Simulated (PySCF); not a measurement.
**One shape, several levels: doublet [SO2]+**

We compute a comparison of 6 runs (UHF/STO-3G, UHF/3-21G, UB3LYP/6-31G*, U-wB97M-V/def2-TZVPP, UB2PLYP/def2-TZVPP, USCS-MP2/def2-TZVPP) of doublet [SO2]+. Input form: a Python script.

The calculation is run with PySCF 2.14.0.

10 further runs of the same task are left out: 6 that didn't finish, 4 set aside as unsound or not needed.

**What is known from experiment.**

In its ground state SO$_2$ is a bent molecule with two equivalent, short S–O bonds of multiple-bond character, whose motions are a symmetric stretch $\nu_1$, a bend $\nu_2$ and an antisymmetric stretch $\nu_3$.

For the ground state, FTIR absorption of 1000 µL/L SO$_2$ in SF$_6$ at about atmospheric pressure has its characteristic peak at $1360$ cm$^{-1}$ [2]. The source calls this the symmetrical stretch [2], but the position is that of $\nu_3$; $\nu_1$ lies well below it. The monomer in its stable site in solid argon at 10 K has $\nu_3$ at $1355.0$ cm$^{-1}$ [3], and the small difference may come from the matrix.

Most of the values here are for the excited $\tilde{C}\,^1B_2$ state. Its 0–0 origin, from rotationally resolved UV spectra of earlier work, is $42573.450 \pm 0.004$ cm$^{-1}$ (uncertainties for this state are $2\sigma$) [1]. This origin includes the change in zero-point energy, which puts it roughly 700 cm$^{-1}$ below the difference between the potential minima. The same earlier work gives $\nu_2 = 377.483 \pm 0.004$ cm$^{-1}$, and a Coriolis-deperturbed fit based on earlier data gives $\nu_1 = 960.047 \pm 0.019$ cm$^{-1}$ [1].

IR-UV double resonance fluorescence in a supersonic jet places the $\nu_3$ fundamental at $212.576 \pm 0.006$ cm$^{-1}$ and the deperturbed levels $(0,0,3)$ and $(0,0,5)$ at $890.943 \pm 0.011$ and $1595.795 \pm 0.013$ cm$^{-1}$ [1]. The step from one to three quanta is thus 678 cm$^{-1}$, more than three times the fundamental, so no harmonic ladder describes this mode. Combination levels include $(0,1,1)$ at $582.196 \pm 0.010$ cm$^{-1}$, also deperturbed, and $(1,0,1)$ at $1261.311 \pm 0.007$ cm$^{-1}$ [1].

The effective rotational constants of the $\tilde{C}$ zero-point level, again from earlier work, are $A = 1.15050 \pm 0.00009$, $B = 0.34751 \pm 0.00005$ and $C = 0.26537 \pm 0.00004$ cm$^{-1}$ [1]. With one quantum of $\nu_3$ they become $1.1474 \pm 0.0016$, $0.3444 \pm 0.0005$ and $0.2614 \pm 0.0004$ cm$^{-1}$ [1].

In the absorption band between 190 and 220 nm, trace SO$_2$ in SF$_6$ has a peak at $205.79$ nm, located from the common zero of first-derivative spectra taken with an excimer lamp [4]. It is a single vibronic feature and not a vertical excitation energy.

Double ionisation of an effusive jet by $40.81$ eV photons, followed by electron and ion coincidences, yields O$_2^+$ + S$^+$ with an onset at about $35.3$ eV and peak intensity at about $36.2$ eV [5]. The channel arises from dication states in the region of $^3B_1$, $^1B_1$ and $^1B_2$, and its onset is well above the thermodynamic threshold for ground-state products [5].

Sources

[1] "Observation of b$_2$ symmetry vibrational levels of the SO$_2$ $\tilde{\mbox{C}}$ $^1$B$_2$ state: Vibrational level staggering, Coriolis interactions, and rotation-vibration constants" (2016, arXiv:1604.06817)
[2] "Electrochemical and Infrared Absorption Spectroscopy Detection of SF6 Decomposition Products" (2017, doi:10.3390/s17112627)
[3] "Structure and IR Spectroscopic Properties of HNCO Complexes with SO2 Isolated in Solid Argon" (2021, doi:10.3390/molecules26216441)
[4] "Application of Excimer Lamp in Quantitative Detection of SF6 Decomposition Component SO2" (2021, doi:10.3390/s21248165)
[5] "Abiotic molecular oxygen production -- ionic pathway from sulphur dioxide" (2021, arXiv:2108.12672)

The runs below aren't set against these values.

### Step 1. The structure to begin with

[SO2]+ has 3 atoms, charge +1, and is taken as a doublet. SMILES of the parent species: `O=S=O`. Geometry: relaxed at PBE0-D4/def2-TZVP. That shape belongs to the parent species and isn't relaxed for this state.

Bond lengths: O1–S2 1.431 Å, S2–O3 1.431 Å. Angles: O1–S2–O3 118.9°.

### Step 2. A single-point energy at UHF/STO-3G (run 1)

run.py reads:

```python
from pyscf import gto

molecule = gto.Mole()
molecule.atom = '''
O     -1.841387     1.220574    -0.868348
S      0.509319     0.675350     0.352982
O      1.332068    -1.895924     0.515366
'''
molecule.spin = 1
molecule.basis = 'sto-3g'
molecule.charge = 1
molecule.unit = 'bohr'
molecule.max_memory = 1860
molecule.verbose = 3
molecule.build()

mf = molecule.UHF()
mf.conv_tol = 1e-10
mf.kernel()
if not mf.converged:
    mf = mf.newton().run(mf.mo_coeff, mf.mo_occ)

energy = mf.e_tot
print(f'total energy: {energy:.8f} hartree')
```

Launch:

```bash
$ OMP_NUM_THREADS=1 python run.py
```

The program printed:

```text
converged SCF energy = -540.329232867922  <S^2> = 0.80764691  2S+1 = 2.0568392
total energy: -540.32923287 hartree
```

Run time: 0.6 s. Hardware: 1 thread of Arm Neoverse V2, shared host; peak memory 0.12 GiB.

### Step 3. A single-point energy at UHF/3-21G (run 2)

job.py reads:

```python
from pyscf import gto

molecule = gto.M(
    atom='O -0.974420 0.645900 -0.459510; S 0.269520 0.357380 0.186790; O 0.704900 -1.003280 0.272720',
    charge=1,
    spin=1,
    max_memory=1860,
    verbose=3,
    basis='3-21g',
)

calc0 = molecule.UHF()
calc0.conv_tol = 1e-10
calc0.kernel()
if not calc0.converged:
    calc0 = calc0.newton().run(calc0.mo_coeff, calc0.mo_occ)

e_final = calc0.e_tot
print('Final energy', e_final)
```

Launch:

```bash
$ OMP_NUM_THREADS=1 python job.py
```

The program printed:

```text
converged SCF energy = -543.823352657563  <S^2> = 0.80639235  2S+1 = 2.055619
Final energy -543.8233526575633
```

It took 0.62 s on 1 thread of Arm Neoverse V2, shared host; peak memory 0.12 GiB.

Runs 3 to 5 aren't shown in full; the table further down has their settings and results.

### Step 4. The energy at USCS-MP2/def2-TZVPP (run 6)

calc.py reads:

```python
from pyscf import gto, scf, mp

system = gto.Mole()
system.atom = '''
O       -0.974420       0.645900      -0.459510
S        0.269520       0.357380       0.186790
O        0.704900      -1.003280       0.272720
'''
system.max_memory = 1860
system.basis = 'def2-tzvpp'
system.spin = 1
system.charge = 1
system.verbose = 3
system.build()

mf = scf.UHF(system)
mf.conv_tol = 1e-10
mf.kernel()
if not mf.converged:
    mf = mf.newton().run(mf.mo_coeff, mf.mo_occ)

pt = mp.MP2(mf, frozen=7).run()
e_tot = mf.e_tot + 1.2 * pt.e_corr_os + pt.e_corr_ss / 3
print(f'total energy: {e_tot:.8f} hartree')
```

Launch:

```bash
$ OMP_NUM_THREADS=1 python calc.py
```

The program printed:

```text
converged SCF energy = -546.861492449943  <S^2> = 0.82698874  2S+1 = 2.0755614
E(UMP2) = -547.497246265911  E_corr = -0.635753815967687
E(SCS-UMP2) = -547.474536669856  E_corr = -0.613044219912739
total energy: -547.47453667 hartree
```

Run time: 4.8 s. Hardware: 1 thread of Arm Neoverse V2, shared host; peak memory 0.27 GiB.

### Step 5. Overview of the runs

| run | level | integration grid | nlc grid | energy (Eh) | HOMO energy (eV) | LUMO energy (eV) | ⟨S²⟩ | wall time |
| --- | --- | --- | --- | --- | --- | --- | --- | --- |
| 1 | UHF/STO-3G | – | – | -540.329233 | -18.32 | -6.60 | 0.808 | 0.6 s |
| 2 | UHF/3-21G | – | – | -543.823353 | -21.38 | -10.31 | 0.806 | 0.62 s |
| 3 | UB3LYP/6-31G* (spherical functions) | 5 | – | -548.131149 | -18.29 | -15.44 | 0.758 | 7.2 s |
| 4 | U-wB97M-V/def2-TZVPP | 5 | 1 | -548.195389 | -20.95 | -13.10 | 0.760 | 72 s |
| 5 | UB2PLYP/def2-TZVPP | 5 | – | -548.044807 | -19.83 | -13.63 | 0.778 | 23 s |
| 6 | USCS-MP2/def2-TZVPP | – | – | -547.474537 | -21.53 | -10.55 | 0.827 | 4.8 s |

### Step 6. Summary of results

| quantity | value |
| --- | --- |
| run 6: total energy | -547.47454 Eh |
| run 6: HOMO energy (Hartree–Fock orbitals) (highest over α and β) | -21.53 eV |
| run 6: LUMO energy (Hartree–Fock orbitals) (lowest over α and β) | -10.55 eV |
| run 6: correlation energy (7 core orbitals frozen) | -613.0 mEh |
| run 6: ⟨S²⟩ of the reference determinant | 0.827 |

**Reading.** Totals of different functionals can't be ranked against each other. In run 1 the basis is minimal, so the values are rough. All runs together took 1.8 min, the longest 72 s.
